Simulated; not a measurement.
# Al₂H₂ (triplet): one geometry, many settings at scale of all distances = 1.503

Aim: run Al₂H₂ (triplet) at one geometry under a spread of methods and options, and see what each costs and gives.

Program: an electronic-structure code, Gaussian basis. Level of theory: the settings change from run to run. These are calculated values, not measurements.

17 further runs of the same task are left out: 12 that didn't finish, 5 set aside as unsound or not needed.

**1. What is computed**

The geometry derives from a PBE0/def2-TZVP stationary point (not a proven minimum). All distances are scaled together.

4 atoms, charge 0, spin multiplicity 3.

Atoms are counted from 1 here; the program's logs count them from 0.

No contacts short enough for the rule that draws bonds.

Coordinates:

```
Al    0.0000    0.0000   -1.8050
Al    0.0000    0.0000    2.0202
H     0.0000    2.1319   -2.8804
H     0.0000   -2.1319   -2.8804
```

**2. HF/STO-3G**

in.yaml reads:

```yaml
crystal:
  periodic: [false, false, false]
  atoms:
    - {symbol: Al, position_ang: [0.000000, 0.000000, -1.805039]}
    - {symbol: Al, position_ang: [0.000000, 0.000000, 2.020246]}
    - {symbol: H, position_ang: [0.000000, 2.131855, -2.880436]}
    - {symbol: H, position_ang: [0.000000, -2.131855, -2.880436]}
basis:
  gaussian: {orbitals: STO-3G}
magnetization: {spin_polarized: false, initial_magnetization: 2}
hamiltonian: {xc: hf}
output: {orbitals: {seedname: orbitals}}
```

Run with:

```
$ dft run in.yaml --threads 1 --pin off --events-out ev --progress --plain --max-ram 2393MiB
```

The log of the run:

```text
Functional definition: HF
  name "HF"
  cite "Fock, Z. Phys. 61, 126 (1930) doi:10.1007/BF01340294"
  parent pbe
  exchange = exact_x
  correlation = 0
204 factors; integrals over basis functions are off by at most 9.8e-5 eV
mean field evaluation 1: about -13023.8340 eV, gradient 1.0e1 eV
mean field evaluation 2: about -13023.8524 eV, gradient 1.0e1 eV
mean field evaluation 4: about -13025.9251 eV, gradient 1.4e0 eV
mean field evaluation 8: about -13025.9468 eV, gradient 5.1e-4 eV
mean field evaluation 16: about -13025.9450 eV, gradient 8.6e-5 eV
mean field evaluation 32: about -13026.4785 eV, gradient 6.3e-6 eV
mean field evaluation 64: about -13026.3332 eV, gradient 4.0e-1 eV
mean field evaluation 96: about -13025.0504 eV, gradient 6.3e0 eV
mean field evaluation 128: about -13021.8555 eV, gradient 3.1e0 eV
mean field evaluation 160: about -13025.7939 eV, gradient 1.3e-1 eV
mean field -13026.47851036 eV, -478.7142555914 hartree, gradient 6.2e-6 eV, S^2 2.000000; 7 other end points of the search recorded, 0 dependent functions left out
reference -13026.47851036 eV, -478.7142555914 hartree; 15, 13 occupied and 5, 7 virtual orbitals, 204 factors
Total energy: -13026.47851036 eV, -478.7142555914 hartree
```

Run time: 0.24 s. Hardware: 1 thread of Arm Neoverse V1, shared host.

**3. MP2 on ROHF/6-31G***

Changes to in.yaml since step 2:

```diff
@@ -8,5 +8,5 @@
 basis:
-  gaussian: {orbitals: STO-3G}
+  gaussian: {orbitals: "6-31G*"}
 magnetization: {spin_polarized: false, initial_magnetization: 2}
-hamiltonian: {xc: hf}
-output: {orbitals: {seedname: orbitals}}
+hamiltonian: {pseudopotentials: {relativity: scalar}}
+correlation: {method: mp2, electrons: all}
```

Launched as before.

The log of the run:

```text
Functional definition: HF
  name "HF"
  cite "Fock, Z. Phys. 61, 126 (1930) doi:10.1007/BF01340294"
  parent pbe
  exchange = exact_x
  correlation = 0
394 factors; integrals over basis functions are off by at most 3.8e-4 eV
mean field evaluation 1: about -13210.3700 eV, gradient 6.8e0 eV
mean field evaluation 2: about -13210.3779 eV, gradient 6.8e0 eV
mean field evaluation 4: about -13211.6534 eV, gradient 1.7e0 eV
mean field evaluation 8: about -13211.8026 eV, gradient 2.6e-1 eV
mean field evaluation 16: about -13211.4625 eV, gradient 3.1e0 eV
mean field evaluation 32: about -13211.5892 eV, gradient 2.8e-6 eV
mean field evaluation 64: about -13211.9478 eV, gradient 6.1e-3 eV
mean field evaluation 96: about -13211.6905 eV, gradient 4.2e-1 eV
mean field evaluation 128: about -13211.9454 eV, gradient 6.6e-1 eV
mean field evaluation 160: about -13209.9566 eV, gradient 6.1e0 eV
mean field evaluation 192: about -13211.9475 eV, gradient 9.4e-2 eV
mean field evaluation 224: about -13211.9478 eV, gradient 3.2e-1 eV
mean field evaluation 256: about -13211.8096 eV, gradient 4.8e-2 eV
mean field -13211.94851316 eV, -485.5301524783 hartree, gradient 2.4e-6 eV, S^2 2.000000; 18 other end points of the search recorded, 0 dependent functions left out
mean field evaluation 288: about -13212.5425 eV, gradient 8.6e-1 eV
mean field evaluation 320: about -13212.5529 eV, gradient 3.2e-1 eV
mean field evaluation 352: about -13212.4447 eV, gradient 8.7e-1 eV
mean field evaluation 384: about -13212.3636 eV, gradient 1.2e-1 eV
reference -13211.94851316 eV, -485.5301524783 hartree; 15, 13 occupied and 27, 29 virtual orbitals, 394 factors
second order -2.68648753 eV of doubles, -0.11178674 eV of singles
Total energy: -13214.74678743 eV, -485.6329871608 hartree
Relativity: scalar
```

Run time: 3 s. Hardware: 1 thread of Arm Neoverse V1, shared host.

**4. CASSCF(4,10)/6-31G**

Changes to in.yaml since step 3:

```diff
@@ -8,5 +8,5 @@
 basis:
-  gaussian: {orbitals: "6-31G*"}
+  gaussian: {orbitals: 6-31G}
 magnetization: {spin_polarized: false, initial_magnetization: 2}
-hamiltonian: {pseudopotentials: {relativity: scalar}}
-correlation: {method: mp2, electrons: all}
+correlation: {active_space: {window: {electrons: 4, orbitals: 10}}}
+output: {forces: true}
```

Same command.

The log of the run:

```text
Functional definition: HF
  name "HF"
  cite "Fock, Z. Phys. 61, 126 (1930) doi:10.1007/BF01340294"
  parent pbe
  exchange = exact_x
  correlation = 0
340 factors; integrals over basis functions are off by at most 1.7e-4 eV
mean field evaluation 1: about -13188.6488 eV, gradient 6.5e0 eV
mean field evaluation 2: about -13188.6497 eV, gradient 6.5e0 eV
mean field evaluation 4: about -13189.8845 eV, gradient 1.6e0 eV
mean field evaluation 8: about -13190.0302 eV, gradient 1.6e-2 eV
mean field evaluation 16: about -13189.9664 eV, gradient 3.8e-1 eV
mean field evaluation 32: about -13189.9739 eV, gradient 8.7e-2 eV
mean field evaluation 64: about -13190.2156 eV, gradient 1.5e-5 eV
mean field evaluation 96: about -13190.2147 eV, gradient 2.5e-1 eV
mean field evaluation 128: about -13190.0507 eV, gradient 1.6e0 eV
mean field evaluation 160: about -13190.2161 eV, gradient 5.6e-2 eV
mean field evaluation 192: about -13190.0281 eV, gradient 1.2e-1 eV
mean field -13190.21558553 eV, -484.7314821188 hartree, gradient 2.6e-10 eV, S^2 2.000000; 18 other end points of the search recorded, 0 dependent functions left out
reference -13190.21558553 eV, -484.7314821188 hartree; 15, 13 occupied and 15, 17 virtual orbitals, 340 factors
state -13191.45194559 eV, -484.7769175133 hartree
the calculation of the forces begins
Total energy: -13191.45194559 eV, -484.7769175133 hartree
Atom 0 at     0.000000     0.000000    -1.805039 Å, force    -0.000000     0.000000    -1.001008 eV/Å
Atom 1 at     0.000000     0.000000     2.020246 Å, force    -0.000000    -0.000000    -0.058798 eV/Å
Atom 2 at     0.000000     2.131855    -2.880436 Å, force     0.000000    -1.073741     0.529903 eV/Å
Atom 3 at     0.000000    -2.131855    -2.880436 Å, force    -0.000000     1.073741     0.529903 eV/Å
Dipole moment:     0.000000    -0.000000     0.222515 e Å
```

Run time: 24 s. Hardware: 1 thread of Arm Neoverse V1, shared host.

From the report: 2,025 determinants; active occupations 1.81, 1.01, 0.99, 0.10, 0.07, 0.01, 0.01, 0.00, 0.00, 0.00.

**5. BCCD on ROHF/6-31G***

Changes to in.yaml since step 4:

```diff
@@ -8,5 +8,7 @@
 basis:
-  gaussian: {orbitals: 6-31G}
+  gaussian: {orbitals: "6-31G*"}
 magnetization: {spin_polarized: false, initial_magnetization: 2}
-correlation: {active_space: {window: {electrons: 4, orbitals: 10}}}
+hamiltonian: {pseudopotentials: {relativity: scalar}}
+correlation: {method: bccd, electrons: valence}
+accuracy: high
 output: {forces: true}
```

Same command.

The log of the run:

```text
Functional definition: HF
  name "HF"
  cite "Fock, Z. Phys. 61, 126 (1930) doi:10.1007/BF01340294"
  parent pbe
  exchange = exact_x
  correlation = 0
748 factors; integrals over basis functions are off by at most 3.0e-9 eV
mean field evaluation 1: about -13210.3695 eV, gradient 6.8e0 eV
mean field evaluation 2: about -13210.3790 eV, gradient 6.8e0 eV
mean field evaluation 4: about -13211.6527 eV, gradient 1.7e0 eV
mean field evaluation 8: about -13211.8027 eV, gradient 2.6e-1 eV
mean field evaluation 16: about -13211.8098 eV, gradient 1.3e-8 eV
mean field evaluation 32: about -13211.8098 eV, gradient 3.6e-3 eV
mean field evaluation 64: about -13211.5893 eV, gradient 7.2e-4 eV
mean field evaluation 96: about -13211.9017 eV, gradient 5.0e-1 eV
mean field evaluation 128: about -13211.7387 eV, gradient 1.5e0 eV
mean field evaluation 160: about -13203.0465 eV, gradient 2.0e1 eV
mean field evaluation 192: about -13208.3011 eV, gradient 6.0e0 eV
mean field evaluation 224: about -13211.9485 eV, gradient 4.6e-2 eV
mean field evaluation 256: about -13211.9485 eV, gradient 3.7e-3 eV
mean field evaluation 288: about -13211.7174 eV, gradient 8.2e-1 eV
mean field evaluation 320: about -13209.7871 eV, gradient 4.6e0 eV
mean field evaluation 352: about -13209.1017 eV, gradient 3.4e0 eV
mean field evaluation 384: about -13211.9471 eV, gradient 2.8e-2 eV
mean field evaluation 416: about -13211.9477 eV, gradient 5.5e-2 eV
mean field evaluation 448: about -13211.9482 eV, gradient 2.5e-2 eV
mean field evaluation 480: about -13211.7946 eV, gradient 3.3e-1 eV
mean field evaluation 512: about -13211.9432 eV, gradient 6.5e-2 eV
mean field evaluation 544: about -13211.9470 eV, gradient 3.5e-2 eV
mean field evaluation 576: about -13211.9481 eV, gradient 2.4e-2 eV
mean field evaluation 608: about -13211.9448 eV, gradient 1.8e-1 eV
mean field evaluation 640: about -13211.9480 eV, gradient 7.0e-3 eV
mean field evaluation 672: about -13211.7962 eV, gradient 3.7e-2 eV
mean field evaluation 704: about -13208.7814 eV, gradient 1.5e-2 eV
mean field evaluation 736: about -13206.9573 eV, gradient 9.8e0 eV
mean field evaluation 768: about -13211.4419 eV, gradient 2.5e0 eV
mean field evaluation 800: about -13210.0137 eV, gradient 6.0e-4 eV
mean field evaluation 832: about -13209.7440 eV, gradient 8.9e-3 eV
mean field evaluation 864: about -13209.4434 eV, gradient 2.5e-3 eV
mean field evaluation 896: about -13209.3268 eV, gradient 3.4e-2 eV
mean field evaluation 928: about -13208.5016 eV, gradient 9.4e-3 eV
mean field evaluation 960: about -13207.7688 eV, gradient 3.6e0 eV
mean field evaluation 992: about -13206.8261 eV, gradient 6.4e0 eV
mean field evaluation 1024: about -13211.8098 eV, gradient 2.2e-2 eV
mean field evaluation 1056: about -13209.5935 eV, gradient 8.7e-1 eV
mean field evaluation 1088: about -13209.7101 eV, gradient 6.2e-1 eV
mean field evaluation 1120: about -13209.5958 eV, gradient 8.9e-1 eV
mean field evaluation 1152: about -13209.7124 eV, gradient 9.3e-2 eV
mean field evaluation 1184: about -13209.3268 eV, gradient 1.8e-2 eV
mean field evaluation 1216: about -13208.4183 eV, gradient 1.3e-3 eV
mean field evaluation 1248: about -13208.5016 eV, gradient 8.0e-4 eV
mean field evaluation 1280: about -13210.1184 eV, gradient 3.8e0 eV
mean field evaluation 1312: about -13211.5893 eV, gradient 2.4e-8 eV
mean field -13211.94853083 eV, -485.5301531277 hartree, gradient 7.7e-12 eV, S^2 2.000000; 34 other end points of the search recorded, 0 dependent functions left out
mean field evaluation 1344: about -13212.5551 eV, gradient 2.5e-4 eV
mean field evaluation 1376: about -13211.5692 eV, gradient 4.8e0 eV
mean field evaluation 1408: about -13212.3784 eV, gradient 3.2e-1 eV
mean field evaluation 1440: about -13212.4984 eV, gradient 1.7e-1 eV
determinant -13211.94853083 eV, -485.5301531277 hartree, with singles and doubles -13215.64097758 eV, -485.6658480428 hartree
determinant -13211.94851961 eV, -485.5301527153 hartree, with singles and doubles -13215.65098271 eV, -485.6662157246 hartree
determinant -13211.94780818 eV, -485.5301265706 hartree, with singles and doubles -13215.55771715 eV, -485.6627882784 hartree
determinant -13211.80980899 eV, -485.5250551939 hartree, with singles and doubles -13215.70171262 eV, -485.6680800145 hartree
determinant -13211.79708802 eV, -485.5245877072 hartree, with singles and doubles -13215.69961450 eV, -485.6680029098 hartree
determinant -13211.79505405 eV, -485.5245129600 hartree, with singles and doubles -13215.49485632 eV, -485.6604781855 hartree
determinant -13211.74600781 eV, -485.5227105439 hartree, with singles and doubles -13215.63995305 eV, -485.6658103920 hartree
determinant -13211.58925255 eV, -485.5169498943 hartree, with singles and doubles -13215.50517181 eV, -485.6608572730 hartree
determinant -13210.53673910 eV, -485.4782707383 hartree, with singles and doubles -13214.17716633 eV, -485.6120539716 hartree
determinant -13210.53399037 eV, -485.4781697245 hartree, with singles and doubles -13213.94406122 eV, -485.6034875167 hartree
determinant -13210.01374802 eV, -485.4590511710 hartree, with singles and doubles -13214.05931651 eV, -485.6077230707 hartree
determinant -13209.74404979 eV, -485.4491399435 hartree, with singles and doubles -13214.31982142 eV, -485.6172964494 hartree
determinant -13209.71256695 eV, -485.4479829705 hartree, with singles and doubles -13214.27918237 eV, -485.6158029918 hartree
determinant -13209.44341840 eV, -485.4380919440 hartree, with singles and doubles -13213.33692974 eV, -485.5811758464 hartree
determinant -13209.32684741 eV, -485.4338080389 hartree, with singles and doubles -13214.01424099 eV, -485.6060665759 hartree
determinant -13209.22292863 eV, -485.4299890942 hartree, with singles and doubles -13213.89744873 eV, -485.6017745394 hartree
determinant -13208.78144458 eV, -485.4137648547 hartree, with singles and doubles -13212.56591743 eV, -485.5528416668 hartree
determinant -13208.50157375 eV, -485.4034797913 hartree, with singles and doubles -13212.95106898 eV, -485.5669957250 hartree
determinant -13211.94853083 eV, -485.5301531277 hartree, with singles and doubles -13215.68222948 eV, -485.6673640224 hartree
determinant -13211.94851961 eV, -485.5301527153 hartree, with singles and doubles -13215.68302829 eV, -485.6673933781 hartree
determinant -13211.94780818 eV, -485.5301265706 hartree, with singles and doubles -13215.60405107 eV, -485.6644910187 hartree
determinant -13211.80980899 eV, -485.5250551939 hartree, with singles and doubles -13215.69963193 eV, -485.6680035504 hartree
determinant -13211.79708802 eV, -485.5245877072 hartree, with singles and doubles -13215.70205627 eV, -485.6680926432 hartree
determinant -13211.79505405 eV, -485.5245129600 hartree, with singles and doubles -13215.50197721 eV, -485.6607398734 hartree
determinant -13211.74600781 eV, -485.5227105439 hartree, with singles and doubles -13215.63821760 eV, -485.6657466155 hartree
determinant -13211.58925255 eV, -485.5169498943 hartree, with singles and doubles -13215.50424262 eV, -485.6608231259 hartree
10 core orbitals not correlated: weight in the atoms' cores, before any rotation towards them, 1.000 or more for the frozen orbitals, at most 0.000 for the correlated occupied ones
reference -13211.80980899 eV, -485.5250551939 hartree; 5, 3 occupied and 27, 29 virtual orbitals, 748 factors
second order -2.40062220 eV of doubles, -0.15198888 eV of singles
cycle   1  -3.91457935 eV  change   -2.5e-2 eV  update   2.0e-2
cycle   2  -3.90521895 eV  change    9.4e-3 eV  update   8.0e-3
cycle   3  -3.89822907 eV  change    7.0e-3 eV  update   6.1e-3
cycle   4  -3.89480113 eV  change    3.4e-3 eV  update   3.4e-3
cycle   5  -3.89494148 eV  change   -1.4e-4 eV  update   1.3e-3
cycle   6  -3.89521385 eV  change   -2.7e-4 eV  update   7.7e-4
cycle   7  -3.89548431 eV  change   -2.7e-4 eV  update   5.0e-4
cycle   8  -3.89560294 eV  change   -1.2e-4 eV  update   2.6e-4
cycle   9  -3.89556180 eV  change    4.1e-5 eV  update   1.0e-4
cycle  10  -3.89554310 eV  change    1.9e-5 eV  update   4.9e-5
cycle  11  -3.89554631 eV  change   -3.2e-6 eV  update   2.5e-5
cycle  12  -3.89554766 eV  change   -1.3e-6 eV  update   1.1e-5
cycle  13  -3.89554924 eV  change   -1.6e-6 eV  update   4.5e-6
cycle  14  -3.89554982 eV  change   -5.7e-7 eV  update   2.1e-6
cycle  15  -3.89554945 eV  change    3.7e-7 eV  update   9.8e-7
cycle  16  -3.89554942 eV  change    2.8e-8 eV  update   4.7e-7
cycle  17  -3.89554936 eV  change    6.3e-8 eV  update   2.4e-7
cycle  18  -3.89554929 eV  change    7.2e-8 eV  update   1.3e-7
cycle  19  -3.89554933 eV  change   -4.3e-8 eV  update   7.6e-8
cycle  20  -3.89554932 eV  change    1.6e-8 eV  update   5.8e-8
cycle  21  -3.89554890 eV  change    4.2e-7 eV  update   1.7e-7
cycle  22  -3.89554880 eV  change    9.8e-8 eV  update   8.8e-8
cycle  23  -3.89554873 eV  change    6.6e-8 eV  update   5.1e-8
cycle  24  -3.89554870 eV  change    2.9e-8 eV  update   3.1e-8
cycle  25  -3.89554870 eV  change    6.3e-9 eV  update   1.5e-8
cycle  26  -3.89554870 eV  change    1.7e-9 eV  update   5.9e-9
cycle  27  -3.89554870 eV  change   8.2e-10 eV  update   2.8e-9
cycle  28  -3.89554870 eV  change   6.1e-10 eV  update   1.5e-9
cycle  29  -3.89554869 eV  change   4.7e-10 eV  update  8.5e-10
the calculation of the forces begins
Total energy: -13215.70535768 eV, -485.6682139680 hartree
Relativity: scalar
Atom 0 at     0.000000     0.000000    -1.805039 Å, force    -0.000000     0.000000    -1.241717 eV/Å
Atom 1 at     0.000000     0.000000     2.020246 Å, force     0.000000    -0.000000    -0.167157 eV/Å
Atom 2 at     0.000000     2.131855    -2.880436 Å, force    -0.000000    -1.452467     0.704437 eV/Å
Atom 3 at     0.000000    -2.131855    -2.880436 Å, force     0.000000     1.452467     0.704437 eV/Å
Dipole moment:    -0.000000    -0.000000     0.256164 e Å
```

Run time: 25 s. Hardware: 1 thread of Arm Neoverse V1, shared host.

From the report: correlation -3.8955 eV; largest double amplitude 0.09.

[end of part 1 of 2]
